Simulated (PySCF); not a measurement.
# CHF3S: NMR shifts at several levels of theory

How much do the NMR shifts of CHF3S (`FC(F)(F)S`) depend on the level of theory, and what does each level cost?

Computed with PySCF 2.14.0, with density-fitted response routines of our own, on a single molecule in the gas phase. Atoms count from 0, in the outputs and in this text.

**What was measured.**

Wikipedia, Fluorine-19 nuclear magnetic resonance spectroscopy reports: 19F shift of F0, F2, F3 against CFCl3 (phase not stated) -32 ppm.

The results are compared with them further down.

## Step 1: The molecule as given

6 atoms, charge 0, multiplicity 1; geometry from: MMFF94s. The atoms were then displaced at random by about 0.03 Å, so the start is not that level's minimum.

Bonds of the start (Å): F0–C1 1.33, C1–F2 1.37, C1–F3 1.26, C1–S4 1.79, S4–H5 1.37.

## Step 2: Optimising the geometry at PBE0-D3(BJ)/def2-SVP

What the job is given:

```
{"job": {"xc": "PBE0", "basis": "def2-SVP", "d3": "d3bj", "grid": 1, "shake": 0.03, "kind": "geom"}, "charge": 0, "multiplicity": 1}
F     -0.747910     0.292540     1.147960
C     -0.432050    -0.006560    -0.113390
F     -0.348960     1.132930    -0.861240
F     -1.309410    -0.718710    -0.666660
S      1.111590    -0.914720    -0.085550
H      1.789860     0.118500     0.509610
```

Command:

```
> OMP_NUM_THREADS=1 python probes_run.py task.json out
```

One launch serves the whole session: the jobs run in the order shown.

Log:

```text
step   0  E = -735.57360530  max force = 0.051892
step   1  E = -735.57982990  max force = 0.016017
step   2  E = -735.58078833  max force = 0.005784
step   3  E = -735.58093763  max force = 0.002252
step   4  E = -735.58101930  max force = 0.001557
step   5  E = -735.58110640  max force = 0.004237
step   6  E = -735.58114820  max force = 0.003716
step   7  E = -735.58118091  max force = 0.001085
step   8  E = -735.58120138  max force = 0.001515
step   9  E = -735.58122586  max force = 0.003576
step  10  E = -735.58124683  max force = 0.002946
step  11  E = -735.58126390  max force = 0.001211
step  12  E = -735.58126815  max force = 0.000308
optimisation converged
```

It took 13 s on 1 thread of AMD EPYC 9B45, shared host; peak memory 0.33 GiB.

Step by step:

```
step  energy from step 0 (eV)  largest force component (eV/Å)
   0                   0.0000                          2.6684
   1                  -0.1694                          0.8236
   2                  -0.1955                          0.2974
   3                  -0.1995                          0.1158
   4                  -0.2017                          0.0801
   5                  -0.2041                          0.2179
   6                  -0.2053                          0.1911
   7                  -0.2061                          0.0558
   8                  -0.2067                          0.0779
   9                  -0.2074                          0.1839
  10                  -0.2079                          0.1515
  11                  -0.2084                          0.0623
  12                  -0.2085                          0.0158
```

Distances of close pairs at the start and the end, largest changes first:

```
 bond  before (Å)  after (Å)  change (Å)
C1–F3       1.258      1.326      +0.068
C1–F2       1.366      1.329      -0.036
S4–H5       1.372      1.350      -0.022
C1–S4       1.791      1.811      +0.020
F0–C1       1.334      1.329      -0.005
```

The end geometry stands in the next job.

```csv
at the end point,value
point group (found at 0.08 Å tolerance),Cs
"rotational constants (GHz, main isotopes)","5.651, 3.276, 3.222"
dipole moment (D),1.42
```

## Step 3: Shielding tensors: WP04/pcSseg-2

What the job is given:

```
{"job": {"kind": "nmr", "xc": "WP04", "basis": "pcSseg-2", "pop": false}, "charge": 0, "multiplicity": 1}
F     -0.889347    -0.018390     1.114400
C     -0.411487    -0.026659    -0.125429
F     -0.468847     1.223000    -0.574240
F     -1.204180    -0.779304    -0.876141
S      1.261051    -0.716417    -0.215260
H      1.775930     0.221750     0.607400
```

With the program's defaults for keys left out, this is: GIAO WP04/pcSseg-2 NMR shielding, non-relativistic, gas phase.

Log:

```text
coarse grid: 6592 points
cycle   1  E = -746.0921457591  dE =  8.526e-01  |g| = 1.326e+00  |ddm| = 1.738e+00
cycle   2  E = -745.6246937020  dE =  4.675e-01  |g| = 2.234e+00  |ddm| = 1.261e+00
cycle   3  E = -746.3350725753  dE = -7.104e-01  |g| = 1.383e-01  |ddm| = 8.425e-01
cycle   4  E = -746.3383899583  dE = -3.317e-03  |g| = 5.716e-02  |ddm| = 1.381e-01
cycle   5  E = -746.3390978328  dE = -7.079e-04  |g| = 1.452e-02  |ddm| = 4.924e-02
cycle   6  E = -746.3391424461  dE = -4.461e-05  |g| = 2.881e-03  |ddm| = 1.245e-02
cycle   7  E = -746.3391438512  dE = -1.405e-06  |g| = 9.885e-04  |ddm| = 2.505e-03
final grid: 63144 points
cycle   8  E = -746.3304358724  dE = -7.658e-05  |g| = 3.990e-03  |ddm| = 2.349e-02
cycle   9  E = -746.3304326991  dE =  3.173e-06  |g| = 6.148e-03  |ddm| = 3.816e-03
cycle  10  E = -746.3304381394  dE = -5.440e-06  |g| = 3.868e-04  |ddm| = 2.285e-03
cycle  11  E = -746.3304381603  dE = -2.094e-08  |g| = 1.826e-04  |ddm| = 3.945e-04
cycle  12  E = -746.3304381664  dE = -6.088e-09  |g| = 3.917e-05  |ddm| = 1.355e-04
cycle  13  E = -746.3304381667  dE = -2.830e-10  |g| = 6.969e-06  |ddm| = 2.677e-05
converged SCF energy = -746.3304381667

GIAO shielding tensors (ppm)
atom      isotropic    diamagn.    paramagn.     s11        s22        s33       span
  0 F      212.493     472.429    -259.937    135.691    178.692    323.095    187.404
  1 C       22.541     239.862    -217.321      1.252     29.180     37.190     35.938
  2 F      212.406     472.416    -260.010    135.484    178.482    323.252    187.768
  3 F      233.156     470.363    -237.207    152.598    216.416    330.453    177.855
  4 S      373.620    1058.239    -684.618     38.634    362.128    720.099    681.466
  5 H       28.250      30.285      -2.036     23.022     26.708     35.019     11.998
```

Wall time 6.5 s (1 thread of AMD EPYC 9B45, shared host); peak memory 0.76 GiB.

Shifts follow as δ = σ(reference) − σ, with reference shieldings (ppm) from runs at the same level and on the same kind of geometry: 1H TMS 31.61, 13C TMS 172.1, 19F CFCl3 177.3, 33S CS2 469. The references are single molecules in the gas phase, so shifts against H2O, NH3, PH3, H3PO4 or CFCl3 are not on the usual liquid scales and can be off by tens of ppm. Atoms listed in one row are averaged.

```csv
atoms,environment,σ (ppm),δ (ppm),measured
C1,CF3 carbon,22.5,149.6,–
H5,hydrogen on a thiol sulfur,28.25,3.36,–
"F0, F2, F3",fluorine of an SCF3 group,219.4,-42.0,-32.0
S4,thiol sulfur,374,95,–
```

Sources of the measured values: Wikipedia, Fluorine-19 nuclear magnetic resonance spectroscopy, against CFCl3.

## Step 4: NMR shieldings: B97-2/pcSseg-2

The job, as its differences from that of step 3:

```diff
@@ -1,2 +1,2 @@
-{"job": {"kind": "nmr", "xc": "WP04", "basis": "pcSseg-2", "pop": false}, "charge": 0, "multiplicity": 1}
+{"job": {"kind": "nmr", "xc": "B97-2", "basis": "pcSseg-2", "pop": false}, "charge": 0, "multiplicity": 1}
 F     -0.889347    -0.018390     1.114400
```

Method: GIAO B97-2/pcSseg-2 NMR shielding, non-relativistic, gas phase.

Log:

```text
coarse grid: 6592 points
cycle   1  E = -736.3785087653  dE =  8.252e-01  |g| = 9.478e-01  |ddm| = 1.723e+00
cycle   2  E = -736.1792657107  dE =  1.992e-01  |g| = 1.511e+00  |ddm| = 9.267e-01
cycle   3  E = -736.5234875653  dE = -3.442e-01  |g| = 4.947e-02  |ddm| = 5.803e-01
cycle   4  E = -736.5238694672  dE = -3.819e-04  |g| = 3.110e-02  |ddm| = 6.572e-02
cycle   5  E = -736.5240913360  dE = -2.219e-04  |g| = 3.951e-03  |ddm| = 2.612e-02
cycle   6  E = -736.5240930336  dE = -1.698e-06  |g| = 1.899e-03  |ddm| = 2.619e-03
final grid: 63144 points
cycle   7  E = -736.5177616716  dE = -5.217e-05  |g| = 1.116e-02  |ddm| = 2.533e-02
cycle   8  E = -736.5177479839  dE =  1.369e-05  |g| = 1.472e-02  |ddm| = 9.575e-03
cycle   9  E = -736.5177778648  dE = -2.988e-05  |g| = 9.113e-04  |ddm| = 5.666e-03
cycle  10  E = -736.5177779775  dE = -1.127e-07  |g| = 3.383e-04  |ddm| = 5.762e-04
cycle  11  E = -736.5177780003  dE = -2.278e-08  |g| = 5.628e-05  |ddm| = 2.415e-04
cycle  12  E = -736.5177780008  dE = -5.373e-10  |g| = 1.313e-05  |ddm| = 4.265e-05
converged SCF energy = -736.5177780008

GIAO shielding tensors (ppm)
atom      isotropic    diamagn.    paramagn.     s11        s22        s33       span
  0 F      212.045     470.124    -258.079    140.357    179.177    316.603    176.246
  1 C       41.969     239.194    -197.225     24.825     48.333     52.751     27.926
  2 F      211.985     470.109    -258.125    140.197    179.006    316.752    176.555
  3 F      233.429     467.948    -234.520    157.564    218.037    324.685    167.122
  4 S      456.512    1055.408    -598.896    165.276    427.111    777.148    611.873
  5 H       27.969      30.103      -2.134     22.547     26.228     35.133     12.586
```

Run time: 6.4 s. Hardware: 1 thread of AMD EPYC 9B45, shared host; peak memory 0.76 GiB.

Key values: δ C1 141.5, F0 -41.7, S4 51, H5 3.39 ppm (means over like atoms).

## Step 5: NMR shieldings: BHandHLYP/pcSseg-2

The job, as its differences from that of step 4:

```diff
@@ -1,2 +1,2 @@
-{"job": {"kind": "nmr", "xc": "B97-2", "basis": "pcSseg-2", "pop": false}, "charge": 0, "multiplicity": 1}
+{"job": {"kind": "nmr", "xc": "BHandHLYP", "basis": "pcSseg-2", "pop": false}, "charge": 0, "multiplicity": 1}
 F     -0.889347    -0.018390     1.114400
```

With the program's defaults for keys left out, this is: GIAO BHandHLYP/pcSseg-2 NMR shielding, non-relativistic, gas phase.

Log:

```text
coarse grid: 6592 points
cycle   1  E = -736.2989047164  dE =  8.710e-01  |g| = 9.577e-01  |ddm| = 1.689e+00
cycle   2  E = -736.2586286081  dE =  4.028e-02  |g| = 1.155e+00  |ddm| = 8.192e-01
cycle   3  E = -736.4608575491  dE = -2.022e-01  |g| = 3.913e-02  |ddm| = 4.417e-01
cycle   4  E = -736.4612059311  dE = -3.484e-04  |g| = 1.891e-02  |ddm| = 3.828e-02
cycle   5  E = -736.4612797854  dE = -7.385e-05  |g| = 4.176e-03  |ddm| = 1.534e-02
cycle   6  E = -736.4612831079  dE = -3.323e-06  |g| = 1.251e-03  |ddm| = 3.597e-03
final grid: 63144 points
cycle   7  E = -736.4561656386  dE = -1.789e-05  |g| = 2.090e-03  |ddm| = 1.018e-02
cycle   8  E = -736.4561657517  dE = -1.131e-07  |g| = 1.890e-03  |ddm| = 1.696e-03
cycle   9  E = -736.4561662312  dE = -4.795e-07  |g| = 1.772e-04  |ddm| = 7.739e-04
cycle  10  E = -736.4561662343  dE = -3.111e-09  |g| = 9.824e-05  |ddm| = 1.201e-04
cycle  11  E = -736.4561662361  dE = -1.773e-09  |g| = 8.447e-06  |ddm| = 5.846e-05
cycle  12  E = -736.4561662361  dE = -1.455e-11  |g| = 2.755e-06  |ddm| = 7.578e-06
converged SCF energy = -736.4561662361

GIAO shielding tensors (ppm)
atom      isotropic    diamagn.    paramagn.     s11        s22        s33       span
  0 F      227.441     469.814    -242.373    152.499    197.166    332.658    180.159
  1 C       46.803     237.079    -190.276     28.735     51.624     60.050     31.314
  2 F      227.378     469.800    -242.423    152.334    196.994    332.805    180.471
  3 F      247.841     467.750    -219.909    167.656    235.802    340.064    172.408
  4 S      439.622    1054.435    -614.813    119.586    420.146    779.134    659.549
  5 H       27.906      29.970      -2.064     22.504     26.036     35.179     12.675
```

It took 6.5 s on 1 thread of AMD EPYC 9B45, shared host; peak memory 0.76 GiB.

Key values: δ C1 137.5, F0 -32.2, S4 61, H5 3.54 ppm (means over like atoms).

## Step 6: NMR shieldings: CAM-B3LYP/pcSseg-2

The job, as its differences from that of step 5:

```diff
@@ -1,2 +1,2 @@
-{"job": {"kind": "nmr", "xc": "BHandHLYP", "basis": "pcSseg-2", "pop": false}, "charge": 0, "multiplicity": 1}
+{"job": {"kind": "nmr", "xc": "CAM-B3LYP", "basis": "pcSseg-2", "pop": false}, "charge": 0, "multiplicity": 1}
 F     -0.889347    -0.018390     1.114400
```

Level: GIAO CAM-B3LYP/pcSseg-2 NMR shielding, non-relativistic, gas phase.

Log:

```text
coarse grid: 6592 points
cycle   1  E = -736.3562839958  dE =  8.666e-01  |g| = 1.011e+00  |ddm| = 1.685e+00
cycle   2  E = -736.2562637141  dE =  1.000e-01  |g| = 1.378e+00  |ddm| = 9.162e-01
cycle   3  E = -736.5344651095  dE = -2.782e-01  |g| = 4.671e-02  |ddm| = 4.954e-01
cycle   4  E = -736.5348588478  dE = -3.937e-04  |g| = 2.501e-02  |ddm| = 4.405e-02
cycle   5  E = -736.5349686479  dE = -1.098e-04  |g| = 5.708e-03  |ddm| = 1.774e-02
cycle   6  E = -736.5349753108  dE = -6.663e-06  |g| = 1.621e-03  |ddm| = 5.111e-03
final grid: 63144 points
cycle   7  E = -736.5274844594  dE = -3.260e-05  |g| = 2.765e-03  |ddm| = 1.338e-02
cycle   8  E = -736.5274843632  dE =  9.621e-08  |g| = 2.938e-03  |ddm| = 2.175e-03
cycle   9  E = -736.5274854732  dE = -1.110e-06  |g| = 2.696e-04  |ddm| = 1.044e-03
cycle  10  E = -736.5274854815  dE = -8.276e-09  |g| = 1.459e-04  |ddm| = 1.912e-04
cycle  11  E = -736.5274854853  dE = -3.841e-09  |g| = 1.829e-05  |ddm| = 8.455e-05
cycle  12  E = -736.5274854854  dE = -7.367e-11  |g| = 7.277e-06  |ddm| = 1.657e-05
converged SCF energy = -736.5274854854

GIAO shielding tensors (ppm)
atom      isotropic    diamagn.    paramagn.     s11        s22        s33       span
  0 F      212.170     470.167    -257.996    137.532    181.800    317.180    179.648
  1 C       37.657     237.800    -200.143     19.985     44.315     48.671     28.686
  2 F      212.114     470.153    -258.040    137.372    181.636    317.333    179.961
  3 F      233.582     468.027    -234.445    154.196    221.111    325.438    171.242
  4 S      421.249    1054.840    -633.591     94.312    397.637    771.797    677.484
  5 H       27.762      29.959      -2.197     22.488     25.992     34.806     12.318
```

It took 9.2 s on 1 thread of AMD EPYC 9B45, shared host; peak memory 0.79 GiB.

This run: δ C1 144.9, F0 -33.3, S4 73, H5 3.58 ppm (means over like atoms).

## Step 7: NMR shieldings: wB97X-D/pcSseg-2

The job, as its differences from that of step 6:

```diff
@@ -1,2 +1,2 @@
-{"job": {"kind": "nmr", "xc": "CAM-B3LYP", "basis": "pcSseg-2", "pop": false}, "charge": 0, "multiplicity": 1}
+{"job": {"kind": "nmr", "xc": "wB97X-D", "basis": "pcSseg-2", "pop": false}, "charge": 0, "multiplicity": 1}
 F     -0.889347    -0.018390     1.114400
```

Method: GIAO wB97X-D/pcSseg-2 NMR shielding, non-relativistic, gas phase.

Log:

```text
coarse grid: 6592 points
cycle   1  E = -736.3112393641  dE =  8.621e-01  |g| = 1.020e+00  |ddm| = 1.697e+00
cycle   2  E = -736.2648108592  dE =  4.643e-02  |g| = 1.259e+00  |ddm| = 8.900e-01
cycle   3  E = -736.4965538038  dE = -2.317e-01  |g| = 4.948e-02  |ddm| = 4.504e-01
cycle   4  E = -736.4970195236  dE = -4.657e-04  |g| = 2.364e-02  |ddm| = 4.393e-02
cycle   5  E = -736.4971248119  dE = -1.053e-04  |g| = 6.206e-03  |ddm| = 1.799e-02
cycle   6  E = -736.4971328853  dE = -8.073e-06  |g| = 1.921e-03  |ddm| = 5.638e-03
final grid: 63144 points
cycle   7  E = -736.4978027805  dE = -1.643e-04  |g| = 1.037e-02  |ddm| = 3.193e-02
cycle   8  E = -736.4978053993  dE = -2.619e-06  |g| = 9.375e-03  |ddm| = 6.729e-03
cycle   9  E = -736.4978158249  dE = -1.043e-05  |g| = 1.011e-03  |ddm| = 3.077e-03
cycle  10  E = -736.4978159740  dE = -1.491e-07  |g| = 3.085e-04  |ddm| = 5.924e-04
cycle  11  E = -736.4978159929  dE = -1.890e-08  |g| = 8.213e-05  |ddm| = 2.450e-04
cycle  12  E = -736.4978159944  dE = -1.481e-09  |g| = 1.593e-05  |ddm| = 6.898e-05
cycle  13  E = -736.4978159945  dE = -1.095e-10  |g| = 6.273e-06  |ddm| = 3.027e-05
converged SCF energy = -736.4978159945

GIAO shielding tensors (ppm)
atom      isotropic    diamagn.    paramagn.     s11        s22        s33       span
  0 F      215.234     469.166    -253.933    142.478    184.854    318.369    175.892
  1 C       41.760     239.368    -197.608     25.033     48.370     51.878     26.845
  2 F      215.177     469.151    -253.974    142.320    184.680    318.531    176.211
  3 F      236.035     467.075    -231.041    158.835    223.021    326.248    167.413
  4 S      441.981    1055.026    -613.044    131.990    416.968    776.985    644.995
  5 H       27.869      29.912      -2.044     22.492     26.091     35.023     12.531
```

Wall time 9.1 s (1 thread of AMD EPYC 9B45, shared host); peak memory 0.78 GiB.

In short: δ C1 142.7, F0 -35.7, S4 58, H5 3.49 ppm (means over like atoms).

## Step 8: Nuclear shieldings: LC-wPBE/pcSseg-2

The job, as its differences from that of step 7:

```diff
@@ -1,2 +1,2 @@
-{"job": {"kind": "nmr", "xc": "wB97X-D", "basis": "pcSseg-2", "pop": false}, "charge": 0, "multiplicity": 1}
+{"job": {"kind": "nmr", "xc": "LC-wPBE", "basis": "pcSseg-2", "pop": false}, "charge": 0, "multiplicity": 1}
 F     -0.889347    -0.018390     1.114400
```

Level: GIAO LC-wPBE/pcSseg-2 NMR shielding, non-relativistic, gas phase.

Log:

```text
coarse grid: 6592 points
cycle   1  E = -736.0898735938  dE =  8.958e-01  |g| = 1.059e+00  |ddm| = 1.691e+00
cycle   2  E = -736.0799170009  dE =  9.957e-03  |g| = 1.228e+00  |ddm| = 8.769e-01
cycle   3  E = -736.2948511043  dE = -2.149e-01  |g| = 6.043e-02  |ddm| = 4.181e-01
cycle   4  E = -736.2955990671  dE = -7.480e-04  |g| = 2.649e-02  |ddm| = 4.895e-02
cycle   5  E = -736.2957540668  dE = -1.550e-04  |g| = 6.997e-03  |ddm| = 2.161e-02
cycle   6  E = -736.2957651967  dE = -1.113e-05  |g| = 1.759e-03  |ddm| = 8.021e-03
cycle   7  E = -736.2957694161  dE = -4.219e-06  |g| = 8.247e-04  |ddm| = 2.951e-03
final grid: 63144 points
cycle   8  E = -736.3018656547  dE = -1.372e-04  |g| = 1.147e-02  |ddm| = 2.736e-02
cycle   9  E = -736.3018664758  dE = -8.211e-07  |g| = 1.093e-02  |ddm| = 7.018e-03
cycle  10  E = -736.3018806409  dE = -1.417e-05  |g| = 9.909e-04  |ddm| = 3.383e-03
cycle  11  E = -736.3018807509  dE = -1.100e-07  |g| = 2.049e-04  |ddm| = 5.148e-04
cycle  12  E = -736.3018807590  dE = -8.128e-09  |g| = 3.419e-05  |ddm| = 1.512e-04
cycle  13  E = -736.3018807594  dE = -3.744e-10  |g| = 2.066e-05  |ddm| = 4.407e-05
converged SCF energy = -736.3018807594

GIAO shielding tensors (ppm)
atom      isotropic    diamagn.    paramagn.     s11        s22        s33       span
  0 F      220.015     469.199    -249.183    147.395    193.576    319.074    171.679
  1 C       43.284     239.586    -196.303     27.955     50.870     51.026     23.072
  2 F      219.972     469.186    -249.214    147.260    193.423    319.232    171.973
  3 F      239.313     467.104    -227.790    161.690    229.701    326.549    164.858
  4 S      445.793    1054.839    -609.045    122.362    424.270    790.748    668.386
  5 H       27.697      29.994      -2.296     22.313     25.850     34.929     12.616
```

Run time: 13 s. Hardware: 1 thread of AMD EPYC 9B45, shared host; peak memory 0.72 GiB.

Key values: δ C1 145.0, F0 -22.8, S4 55, H5 3.62 ppm (means over like atoms).

## Step 9: Shielding tensors: PBE0/STO-3G

The job, as its differences from that of step 8:

```diff
@@ -1,2 +1,2 @@
-{"job": {"kind": "nmr", "xc": "LC-wPBE", "basis": "pcSseg-2", "pop": false}, "charge": 0, "multiplicity": 1}
+{"job": {"kind": "nmr", "xc": "PBE0", "basis": "STO-3G", "pop": true}, "charge": 0, "multiplicity": 1}
 F     -0.889347    -0.018390     1.114400
```

With the program's defaults for keys left out, this is: GIAO PBE0/STO-3G NMR shielding, non-relativistic, gas phase.

Log:

```text
coarse grid: 6592 points
cycle   1  E = -726.6203947977  dE =  7.383e-01  |g| = 7.981e-01  |ddm| = 3.259e+00
cycle   2  E = -726.6273920054  dE = -6.997e-03  |g| = 8.302e-01  |ddm| = 2.043e+00
cycle   3  E = -726.8240406576  dE = -1.966e-01  |g| = 2.120e-02  |ddm| = 1.048e+00
cycle   4  E = -726.8242667087  dE = -2.261e-04  |g| = 4.632e-03  |ddm| = 5.988e-02
cycle   5  E = -726.8242755022  dE = -8.793e-06  |g| = 1.426e-03  |ddm| = 1.037e-02
final grid: 63144 points
cycle   6  E = -726.7787365072  dE = -3.748e-06  |g| = 3.071e-03  |ddm| = 1.186e-02
cycle   7  E = -726.7787372324  dE = -7.253e-07  |g| = 2.823e-03  |ddm| = 9.287e-03
cycle   8  E = -726.7787398948  dE = -2.662e-06  |g| = 1.802e-04  |ddm| = 4.230e-03
cycle   9  E = -726.7787399065  dE = -1.171e-08  |g| = 1.108e-05  |ddm| = 3.107e-04
cycle  10  E = -726.7787399066  dE = -5.787e-11  |g| = 4.037e-06  |ddm| = 2.920e-05
converged SCF energy = -726.7787399066

GIAO shielding tensors (ppm)
atom      isotropic    diamagn.    paramagn.     s11        s22        s33       span
  0 F      378.679     455.008     -76.329    324.660    400.650    410.727     86.067
  1 C      128.879     256.160    -127.281    119.938    127.094    139.604     19.666
  2 F      378.607     455.000     -76.393    324.761    400.507    410.553     85.792
  3 F      386.190     453.879     -67.688    330.042    414.010    414.519     84.477
  4 S      704.461    1042.140    -337.679    538.934    725.759    848.689    309.755
  5 H       32.575      31.653       0.922     25.174     31.504     41.047     15.873
```

Run time: 0.86 s. Hardware: 1 thread of AMD EPYC 9B45, shared host; peak memory 0.44 GiB.

This run: δ C1 105.8, F0 -76.8, S4 -80, H5 0.03 ppm (means over like atoms).

[end of part 1 of 2]
